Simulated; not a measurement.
**Cl2 with CH3Cl: superposition error and deformation**

How much of this pair's binding is borrowed basis, and how much do the fragments pay to take the shapes they have in the pair?

Program: an electronic-structure code, Gaussian basis. Level of theory: PBE0-D4 structures, single points in def2-TZVPPD. These are calculated values, not measurements.

Levels: PBE-D4, revPBE-D4, BLYP-D4, r2SCAN-D4, B97M-V, PBE0-D4, B3LYP-D4, HSE06-D4, wB97X-V, wB97M-V, B2PLYP, Hartree-Fock, MP2, CCSD, CCSD(T).

Cores are frozen in the correlated methods. B3LYP uses VWN-RPA correlation. B2PLYP carries no dispersion term here.

129 further runs of the same task are left out: 129 set aside as unsound or not needed. Runs told in other sessions of the task aren't counted.

## (1) Starting geometry

The relaxed pair: 7 atoms, charge 0, spin multiplicity 1.

Atoms are counted from 1 here; the program's logs count them from 0.

Bond lengths: Cl1–Cl2 1.996 Å, C3–Cl4 1.776 Å, C3–H5 1.087 Å, C3–H6 1.087 Å, C3–H7 1.087 Å. Angles: Cl4–C3–H5 108.4°, Cl4–C3–H6 108.4°, Cl4–C3–H7 108.2°, H5–C3–H6 110.5°, H5–C3–H7 110.6°, H6–C3–H7 110.6°.

Coordinates:

```
Cl    0.4195    0.0008   -3.9828
Cl   -0.4598    0.0591   -2.1921
C     0.1479   -0.0242    1.2873
Cl   -1.5099    0.1205    0.6680
H     0.7204    0.8315    0.9382
H     0.5765   -0.9484    0.9077
H     0.1055   -0.0394    2.3736
```

Atoms 1 to 2 are fragment A (Cl2), the rest fragment B (CH3Cl). From earlier runs, pair energy (eV) and counterpoise interaction (kJ/mol):

```tsv
method	E(pair)	interaction
PBE-D4	-38638.11894	-15.23
revPBE-D4	-38648.08671	-12.43
BLYP-D4	-38654.31128	-13.51
r2SCAN-D4	-38651.51371	-14.22
B97M-V	-38644.90533	-13.24
PBE0-D4	-38641.12955	-11.42
B3LYP-D4	-38656.31393	-11.40
HSE06-D4	-38640.42935	-11.59
wB97X-V	-38648.75506	-8.33
wB97M-V	-38652.12675	-8.96
B2PLYP	-38643.07831	-5.79
Hartree-Fock	-38589.12853	5.70
MP2	-38609.91694	-9.18
CCSD(T)	-38612.56801	-5.79
```

First each fragment is run alone in its own basis, frozen in the shape it has in the pair (a, b).

## (2) PBE-D4/def2-TZVPPD

a/in.yaml reads:

```yaml
crystal:
  periodic: [false, false, false]
  atoms:
    - {symbol: Cl, position_ang: [0.419469, 0.000776, -3.982823]}
    - {symbol: Cl, position_ang: [-0.459823, 0.059066, -2.192079]}
basis:
  gaussian: {orbitals: "def2-TZVPPD.json"}
hamiltonian: {xc: pbe, dispersion: d4}
```

b/in.yaml reads:

```yaml
crystal:
  periodic: [false, false, false]
  atoms:
    - {symbol: C, position_ang: [0.147933, -0.024175, 1.287301]}
    - {symbol: Cl, position_ang: [-1.509903, 0.120549, 0.668046]}
    - {symbol: H, position_ang: [0.720449, 0.831515, 0.938209]}
    - {symbol: H, position_ang: [0.576496, -0.948357, 0.907702]}
    - {symbol: H, position_ang: [0.105478, -0.039374, 2.373644]}
basis:
  gaussian: {orbitals: "def2-TZVPPD.json"}
hamiltonian: {xc: pbe, dispersion: d4}
```

The basis file named in the input lies beside it (Basis Set Exchange, JSON).

The same command starts each run, in its folder.

Command:

```sh
> dft run in.yaml --threads 4 --pin off --events-out ev --progress --plain --max-ram 9574MiB
```

Output in a:

```text
Functional definition: PBE
  name "PBE"
  cite "Perdew, Burke & Ernzerhof, Phys. Rev. Lett. 77, 3865 (1996) doi:10.1103/PhysRevLett.77.3865"
  parent pbe
  parameter kappa = 0.804
  parameter beta = 0.06672455060314922
  exchange = pbe_x(kappa = kappa, mu = beta*pi^2/3)
  correlation = pbe_c(beta = beta)
648 factors; their error is unknown
mean field evaluation 1: about -25034.9795 eV, gradient 8.5e0 eV
mean field evaluation 2: about -25035.0689 eV, gradient 5.6e0 eV
mean field evaluation 4: about -25035.1219 eV, gradient 4.2e-1 eV
mean field evaluation 8: about -25035.1110 eV, gradient 6.6e-4 eV
mean field -25035.11100378 eV, -920.0233599813 hartree, gradient 4.3e-5 eV, S^2 0.000000; 0 other end points of the search recorded, 0 dependent functions left out
reference -25035.11105921 eV, -920.0233620181 hartree; 17, 17 occupied and 85, 85 virtual orbitals, 648 factors
Total energy: -25035.14133938 eV, -920.0244747941 hartree
```

Log of b (excerpt; [...] marks lines left out):

```text
[... 4 set-up lines as earlier in the session ...]
[...]
675 factors; their error is unknown
[...]
mean field -13602.76070326 eV, -499.8922355626 hartree, gradient 1.2e-5 eV, S^2 0.000000; 0 other end points of the search recorded, 0 dependent functions left out
reference -13602.76075257 eV, -499.8922373746 hartree; 13, 13 occupied and 126, 126 virtual orbitals, 675 factors
Total energy: -13602.81102706 eV, -499.8940849280 hartree
```

Times: 0.4 s (a), 0.6 s (b) on 4 threads of Arm Neoverse V1, shared host.

## (3) r2SCAN-D4/def2-TZVPPD

The same edit goes into each in.yaml of step 2 (a, b):

```diff
-hamiltonian: {xc: pbe, dispersion: d4}
+hamiltonian: {xc: r2scan, dispersion: d4}
```

The same command starts each run, in its folder.

Command:

```sh
> dft run in.yaml --threads 4 --pin off --events-out ev --progress --plain --max-ram 9574MiB
```

Log of a (excerpt; [...] marks lines left out):

```text
Functional definition: r2SCAN
  name "r2SCAN"
  cite "Furness, Kaplan, Ning, Perdew & Sun, J. Phys. Chem. Lett. 11, 8208 (2020) doi:10.1021/acs.jpclett.0c02405"
  cite "Furness, Kaplan, Ning, Perdew & Sun, J. Phys. Chem. Lett. 11, 9248 (2020) doi:10.1021/acs.jpclett.0c03077"
  parent r2scan
[...]
648 factors; their error is unknown
[...]
mean field -25043.44805701 eV, -920.3297410364 hartree, gradient 1.4e-6 eV, S^2 0.000000; 0 other end points of the search recorded, 0 dependent functions left out
reference -25043.44807505 eV, -920.3297416992 hartree; 17, 17 occupied and 85, 85 virtual orbitals, 648 factors
Total energy: -25043.45410923 eV, -920.3299634515 hartree
```

Log of b (excerpt; [...] marks lines left out):

```text
[... 5 set-up lines as earlier in the session ...]
[...]
675 factors; their error is unknown
[...]
mean field -13607.89228749 eV, -500.0808178046 hartree, gradient 4.6e-5 eV, S^2 0.000000; 0 other end points of the search recorded, 0 dependent functions left out
reference -13607.89230484 eV, -500.0808184422 hartree; 13, 13 occupied and 126, 126 virtual orbitals, 675 factors
Total energy: -13607.90358867 eV, -500.0812331152 hartree
```

Wall times: 0.95 s (a), 1.4 s (b) on 4 threads of Arm Neoverse V1, shared host.

## (4) PBE0-D4/def2-TZVPPD

The same edit goes into each in.yaml of step 3 (a, b):

```diff
-hamiltonian: {xc: r2scan, dispersion: d4}
+hamiltonian: {xc: pbe0, dispersion: d4}
+output: {orbitals: {seedname: orbitals}}
```

One command serves all of them, each in its own folder.

Command:

```sh
> dft run in.yaml --threads 4 --pin off --events-out ev --progress --plain --max-ram 9574MiB
```

Output in a (excerpt; [...] marks lines left out):

```text
Functional definition: PBE0
  name "PBE0"
  cite "Adamo & Barone, J. Chem. Phys. 110, 6158 (1999) doi:10.1063/1.478522"
[... 2 set-up lines as earlier in the session ...]
[...]
668 factors; their error is unknown
[...]
mean field -25036.95360182 eV, -920.0910742103 hartree, gradient 6.0e-5 eV, S^2 0.000000; 0 other end points of the search recorded, 0 dependent functions left out
reference -25036.95364084 eV, -920.0910756441 hartree; 17, 17 occupied and 85, 85 virtual orbitals, 668 factors
Total energy: -25036.97862458 eV, -920.0919937796 hartree
```

Log of b (excerpt; [...] marks lines left out):

```text
[... 5 set-up lines as earlier in the session ...]
[...]
685 factors; their error is unknown
[...]
mean field -13603.98308598 eV, -499.9371572988 hartree, gradient 6.2e-5 eV, S^2 0.000000; 0 other end points of the search recorded, 0 dependent functions left out
reference -13603.98312210 eV, -499.9371586262 hartree; 13, 13 occupied and 126, 126 virtual orbitals, 685 factors
Total energy: -13604.02416227 eV, -499.9386668247 hartree
```

They took 0.5 s (a), 0.75 s (b) on 4 threads of Arm Neoverse V1, shared host.

## (5) B3LYP-D4/def2-TZVPPD

The same edit goes into each in.yaml of step 4 (a, b):

```diff
-hamiltonian: {xc: pbe0, dispersion: d4}
-output: {orbitals: {seedname: orbitals}}
+hamiltonian: {xc: {name: B3LYP}, dispersion: d4}
```

One command serves all of them, each in its own folder.

Command:

```sh
> dft run in.yaml --threads 4 --pin off --events-out ev --progress --plain --max-ram 9574MiB
```

a printed (excerpt; [...] marks lines left out):

```text
Functional definition: B3LYP
  name "B3LYP"
  cite "Stephens, Devlin, Chabalowski & Frisch, J. Phys. Chem. 98, 11623 (1994) doi:10.1021/j100096a001"
  cite "Becke, Phys. Rev. A 38, 3098 (1988) doi:10.1103/PhysRevA.38.3098"
  cite "Lee, Yang & Parr, Phys. Rev. B 37, 785 (1988) doi:10.1103/PhysRevB.37.785"
  cite "Vosko, Wilk & Nusair, Can. J. Phys. 58, 1200 (1980) doi:10.1139/p80-159"
[...]
668 factors; their error is unknown
[...]
mean field -25046.01039034 eV, -920.4239050496 hartree, gradient 8.9e-5 eV, S^2 0.000000; 0 other end points of the search recorded, 0 dependent functions left out
reference -25046.01061874 eV, -920.4239134430 hartree; 17, 17 occupied and 85, 85 virtual orbitals, 668 factors
Total energy: -25046.06119997 eV, -920.4257722690 hartree
```

b printed (excerpt; [...] marks lines left out):

```text
[... 6 set-up lines as earlier in the session ...]
[...]
685 factors; their error is unknown
[...]
mean field -13610.04436671 eV, -500.1599052573 hartree, gradient 5.7e-5 eV, S^2 0.000000; 0 other end points of the search recorded, 0 dependent functions left out
reference -13610.04459425 eV, -500.1599136192 hartree; 13, 13 occupied and 126, 126 virtual orbitals, 685 factors
Total energy: -13610.12640239 eV, -500.1629200127 hartree
```

Times: 0.5 s (a), 0.85 s (b) on 4 threads of Arm Neoverse V1, shared host.

## (6) wB97X-V/def2-TZVPPD

Each input of step 5 (a, b) changes in the same lines:

```diff
-hamiltonian: {xc: {name: B3LYP}, dispersion: d4}
+hamiltonian: {xc: {name: wB97X-V}}
```

Each run has its own folder and the same command.

Command:

```sh
> dft run in.yaml --threads 4 --pin off --events-out ev --progress --plain --max-ram 9574MiB
```

a printed (excerpt; [...] marks lines left out):

```text
Functional definition: wB97X-V
  name "wB97X-V"
  cite "Mardirossian & Head-Gordon, Phys. Chem. Chem. Phys. 16, 9904 (2014) doi:10.1039/C3CP54374A"
  cite "Becke, J. Chem. Phys. 107, 8554 (1997) doi:10.1063/1.475007"
  cite "Vydrov & Van Voorhis, J. Chem. Phys. 133, 244103 (2010) doi:10.1063/1.3521275"
[...]
      + integral(e_c_pw_opposite_spin*poly(b97_u_opposite, cos0, cos1)) + vv10(b, c)
654 factors; their error is unknown
114 factors; integrals over basis functions are off by at most 7.9e-5 eV
[...]
mean field -25041.37060237 eV, -920.2533959864 hartree, gradient 2.2e-5 eV, S^2 0.000000; 0 other end points of the search recorded, 0 dependent functions left out
reference -25041.37059983 eV, -920.2533958931 hartree; 17, 17 occupied and 85, 85 virtual orbitals, 654 factors
Total energy: -25041.37059983 eV, -920.2533958931 hartree
```

Output in b (excerpt; [...] marks lines left out):

```text
[... 5 set-up lines as earlier in the session ...]
[...]
      + integral(e_c_pw_opposite_spin*poly(b97_u_opposite, cos0, cos1)) + vv10(b, c)
678 factors; their error is unknown
182 factors; integrals over basis functions are off by at most 2.4e-5 eV
[...]
mean field -13607.29036208 eV, -500.0586974538 hartree, gradient 1.2e-5 eV, S^2 0.000000; 0 other end points of the search recorded, 0 dependent functions left out
reference -13607.29035975 eV, -500.0586973680 hartree; 13, 13 occupied and 126, 126 virtual orbitals, 678 factors
Total energy: -13607.29035975 eV, -500.0586973680 hartree
```

They took 1.1 s (a), 1.8 s (b) on 4 threads of Arm Neoverse V1, shared host.

## (7) wB97M-V/def2-TZVPPD

Each input of step 6 (a, b) changes in the same lines:

```diff
-hamiltonian: {xc: {name: wB97X-V}}
+hamiltonian: {xc: {name: wB97M-V}}
```

Each run has its own folder and the same command.

Command:

```sh
> dft run in.yaml --threads 4 --pin off --events-out ev --progress --plain --max-ram 9574MiB
```

Log of a (excerpt; [...] marks lines left out):

```text
Functional definition: wB97M-V
  name "wB97M-V"
  cite "Mardirossian & Head-Gordon, J. Chem. Phys. 144, 214110 (2016) doi:10.1063/1.4952647"
[... 2 set-up lines as earlier in the session ...]
  # Of w^i u^j: cxij and so on, Table III.
[...]
  gx(w, u) = 1 - cx + cx01*u + cx10*w
[...]
      + integral(e_c_pw_mod_opposite_spin*gos(b97_w_opposite, b97_u_opposite)) + vv10(b, c)
654 factors; their error is unknown
114 factors; integrals over basis functions are off by at most 7.9e-5 eV
[...]
mean field -25043.96040224 eV, -920.3485693763 hartree, gradient 1.7e-5 eV, S^2 0.000000; 0 other end points of the search recorded, 0 dependent functions left out
reference -25043.96046868 eV, -920.3485718179 hartree; 17, 17 occupied and 85, 85 virtual orbitals, 654 factors
Total energy: -25043.96046868 eV, -920.3485718179 hartree
```

Log of b (excerpt; [...] marks lines left out):

```text
[... 5 set-up lines as earlier in the session ...]
  # Of w^i u^j: cxij and so on, Table III.
[...]
  gx(w, u) = 1 - cx + cx01*u + cx10*w
[...]
      + integral(e_c_pw_mod_opposite_spin*gos(b97_w_opposite, b97_u_opposite)) + vv10(b, c)
678 factors; their error is unknown
182 factors; integrals over basis functions are off by at most 2.4e-5 eV
[...]
mean field -13608.06673998 eV, -500.0872288153 hartree, gradient 6.3e-5 eV, S^2 0.000000; 0 other end points of the search recorded, 0 dependent functions left out
reference -13608.06679995 eV, -500.0872310193 hartree; 13, 13 occupied and 126, 126 virtual orbitals, 678 factors
Total energy: -13608.06679995 eV, -500.0872310193 hartree
```

They took 1.5 s (a), 2 s (b) on 4 threads of Arm Neoverse V1, shared host.

## (8) B2PLYP/def2-TZVPPD

The same edit goes into each in.yaml of step 7 (a, b):

```diff
-hamiltonian: {xc: {name: wB97M-V}}
+hamiltonian: {xc: {name: B2PLYP}}
```

Each run has its own folder and the same command.

Command:

```sh
> dft run in.yaml --threads 4 --pin off --events-out ev --progress --plain --max-ram 9574MiB
```

Log of a (excerpt; [...] marks lines left out):

```text
Functional definition: B2PLYP
  name "B2PLYP"
  cite "Grimme, J. Chem. Phys. 124, 034108 (2006) doi:10.1063/1.2148954"
[... 2 set-up lines as earlier in the session ...]
[...]
597 factors; integrals over basis functions are off by at most 9.8e-4 eV
[...]
mean field -25034.68724567 eV, -920.0077871578 hartree, gradient 2.0e-6 eV, S^2 0.000000; 0 other end points of the search recorded, 0 dependent functions left out
10 core orbitals not correlated: weight in the atoms' cores, before any rotation towards them, 1.000 or more for the frozen orbitals, at most 0.000 for the correlated occupied ones
reference -25034.68738666 eV, -920.0077923391 hartree; 7, 7 occupied and 85, 85 virtual orbitals, 597 factors
second order -12.73688413 eV of doubles, -0.00000000 eV of singles
Total energy: -25038.12634537 eV, -920.1341717409 hartree
```

Output in b (excerpt; [...] marks lines left out):

```text
[... 5 set-up lines as earlier in the session ...]
[...]
789 factors; integrals over basis functions are off by at most 1.0e-3 eV
[...]
mean field -13601.53753025 eV, -499.8472847835 hartree, gradient 3.3e-6 eV, S^2 0.000000; 0 other end points of the search recorded, 0 dependent functions left out
6 core orbitals not correlated: weight in the atoms' cores, before any rotation towards them, 1.000 or more for the frozen orbitals, at most 0.000 for the correlated occupied ones
reference -13601.53767028 eV, -499.8472899294 hartree; 7, 7 occupied and 126, 126 virtual orbitals, 789 factors
second order -12.36343109 eV of doubles, -0.00000000 eV of singles
Total energy: -13604.87579667 eV, -499.9699638117 hartree
```

They took 0.8 s (a), 1.1 s (b) on 4 threads of Arm Neoverse V1, shared host.

## (9) BLYP-D4/def2-TZVPPD

Each input of step 8 (a, b) changes in the same lines:

```diff
-hamiltonian: {xc: {name: B2PLYP}}
+hamiltonian: {xc: {name: BLYP}, dispersion: d4}
```

Each run has its own folder and the same command.

Command:

```sh
> dft run in.yaml --threads 4 --pin off --events-out ev --progress --plain --max-ram 9574MiB
```

Log of a (excerpt; [...] marks lines left out):

```text
Functional definition: BLYP
  name "BLYP"
[... 2 set-up lines as earlier in the session ...]
[...]
648 factors; their error is unknown
[...]
mean field -25045.22908487 eV, -920.3951926029 hartree, gradient 6.4e-5 eV, S^2 0.000000; 0 other end points of the search recorded, 0 dependent functions left out
reference -25045.22938461 eV, -920.3952036182 hartree; 17, 17 occupied and 85, 85 virtual orbitals, 648 factors
Total energy: -25045.29819901 eV, -920.3977325009 hartree
```

Output in b (excerpt; [...] marks lines left out):

```text
[... 4 set-up lines as earlier in the session ...]
[...]
675 factors; their error is unknown
[...]
mean field -13608.74621354 eV, -500.1121990081 hartree, gradient 1.6e-5 eV, S^2 0.000000; 0 other end points of the search recorded, 0 dependent functions left out
reference -13608.74652115 eV, -500.1122103124 hartree; 13, 13 occupied and 126, 126 virtual orbitals, 675 factors
Total energy: -13608.86439193 eV, -500.1165419840 hartree
```

They took 0.45 s (a), 0.7 s (b) on 4 threads of Arm Neoverse V1, shared host.

## (10) revPBE-D4/def2-TZVPPD

Each input of step 9 (a, b) changes in the same lines:

```diff
-hamiltonian: {xc: {name: BLYP}, dispersion: d4}
+hamiltonian: {xc: {name: revPBE}, dispersion: d4}
```

Each run has its own folder and the same command.

Command:

```sh
> dft run in.yaml --threads 4 --pin off --events-out ev --progress --plain --max-ram 9574MiB
```

a printed (excerpt; [...] marks lines left out):

```text
Functional definition: revPBE
  name "revPBE"
  cite "Zhang & Yang, Phys. Rev. Lett. 80, 890 (1998) doi:10.1103/PhysRevLett.80.890"
[... 1 set-up line as earlier in the session ...]
[...]
648 factors; their error is unknown
[...]
mean field -25040.74891327 eV, -920.2305493333 hartree, gradient 4.2e-5 eV, S^2 0.000000; 0 other end points of the search recorded, 0 dependent functions left out
reference -25040.74898317 eV, -920.2305519023 hartree; 17, 17 occupied and 85, 85 virtual orbitals, 648 factors
Total energy: -25040.83884989 eV, -920.2338544431 hartree
```

Output in b (excerpt; [...] marks lines left out):

```text
[... 4 set-up lines as earlier in the session ...]
[...]
675 factors; their error is unknown
[...]
mean field -13606.91954595 eV, -500.0450702123 hartree, gradient 1.2e-5 eV, S^2 0.000000; 0 other end points of the search recorded, 0 dependent functions left out
reference -13606.91960780 eV, -500.0450724853 hartree; 13, 13 occupied and 126, 126 virtual orbitals, 675 factors
Total energy: -13607.11020803 eV, -500.0520769146 hartree
```

Times: 0.4 s (a), 0.6 s (b) on 4 threads of Arm Neoverse V1, shared host.

## (11) B97M-V/def2-TZVPPD

Each input of step 10 (a, b) changes in the same lines:

```diff
-hamiltonian: {xc: {name: revPBE}, dispersion: d4}
+hamiltonian: {xc: {name: B97M-V}}
```

Each run has its own folder and the same command.

Command:

```sh
> dft run in.yaml --threads 4 --pin off --events-out ev --progress --plain --max-ram 9574MiB
```

Output in a (excerpt; [...] marks lines left out):

```text
Functional definition: B97M-V
  name "B97M-V"
  cite "Mardirossian & Head-Gordon, J. Chem. Phys. 142, 074111 (2015) doi:10.1063/1.4907719"
[... 2 set-up lines as earlier in the session ...]
  # Of w^i u^j: cxij and so on, Table III.
[...]
  gx(w, u) = cx00 + cx01*u + cx02*u^2 + (cx10 + cx11*u)*w
[...]
  gos(w, u) = cos00 + cos01*u + cos03*u^3 + cos10*w + cos32*w^3*u^2
[...]
      + integral(e_c_pw_mod_opposite_spin*gos(b97_w_opposite, b97_u_opposite)) + vv10(b, c)
648 factors; their error is unknown
[...]
mean field -25038.55601053 eV, -920.1499616441 hartree, gradient 6.0e-5 eV, S^2 0.000000; 0 other end points of the search recorded, 0 dependent functions left out
reference -25038.55609037 eV, -920.1499645782 hartree; 17, 17 occupied and 85, 85 virtual orbitals, 648 factors
Total energy: -25038.55609037 eV, -920.1499645782 hartree
```

b printed (excerpt; [...] marks lines left out):

```text
[... 5 set-up lines as earlier in the session ...]
  # Of w^i u^j: cxij and so on, Table III.
[...]
  gx(w, u) = cx00 + cx01*u + cx02*u^2 + (cx10 + cx11*u)*w
[...]
  gos(w, u) = cos00 + cos01*u + cos03*u^3 + cos10*w + cos32*w^3*u^2
[...]
      + integral(e_c_pw_mod_opposite_spin*gos(b97_w_opposite, b97_u_opposite)) + vv10(b, c)
675 factors; their error is unknown
[...]
mean field -13606.20214409 eV, -500.0187061802 hartree, gradient 2.8e-5 eV, S^2 0.000000; 0 other end points of the search recorded, 0 dependent functions left out
reference -13606.20221477 eV, -500.0187087777 hartree; 13, 13 occupied and 126, 126 virtual orbitals, 675 factors
Total energy: -13606.20221477 eV, -500.0187087777 hartree
```

They took 1.2 s (a), 2.5 s (b) on 4 threads of Arm Neoverse V1, shared host.

## (12) HSE06-D4/def2-TZVPPD

Each input of step 11 (a, b) changes in the same lines:

```diff
-hamiltonian: {xc: {name: B97M-V}}
+hamiltonian: {xc: hse06, dispersion: d4}
```

One command serves all of them, each in its own folder.

Command:

```sh
> dft run in.yaml --threads 4 --pin off --events-out ev --progress --plain --max-ram 9574MiB
```

a printed (excerpt; [...] marks lines left out):

```text
Functional definition: HSE06
  name "HSE06"
  cite "Heyd, Scuseria & Ernzerhof, J. Chem. Phys. 118, 8207 (2003) doi:10.1063/1.1564060"
  cite "Krukau, Vydrov, Izmaylov & Scuseria, J. Chem. Phys. 125, 224106 (2006) doi:10.1063/1.2404663"
  cite "Heyd & Scuseria, J. Chem. Phys. 120, 7274 (2004) doi:10.1063/1.1668634"
  cite "Ernzerhof & Perdew, J. Chem. Phys. 109, 3313 (1998) doi:10.1063/1.476928"
[...]
668 factors; their error is unknown
41 factors; integrals over basis functions are off by at most 3.0e-4 eV
[...]
mean field -25036.54043576 eV, -920.0758906375 hartree, gradient 6.9e-5 eV, S^2 0.000000; 0 other end points of the search recorded, 0 dependent functions left out
reference -25036.54048727 eV, -920.0758925305 hartree; 17, 17 occupied and 85, 85 virtual orbitals, 668 factors
Total energy: -25036.56389776 eV, -920.0767528503 hartree
```

b printed (excerpt; [...] marks lines left out):

```text
[... 6 set-up lines as earlier in the session ...]
[...]
685 factors; their error is unknown
65 factors; integrals over basis functions are off by at most 2.5e-5 eV
[...]
mean field -13603.69927643 eV, -499.9267274904 hartree, gradient 6.1e-5 eV, S^2 0.000000; 0 other end points of the search recorded, 0 dependent functions left out
reference -13603.69932429 eV, -499.9267292493 hartree; 13, 13 occupied and 126, 126 virtual orbitals, 685 factors
Total energy: -13603.73695068 eV, -499.9281119935 hartree
```

Wall times: 0.55 s (a), 0.9 s (b) on 4 threads of Arm Neoverse V1, shared host.

[end of part 1 of 3]
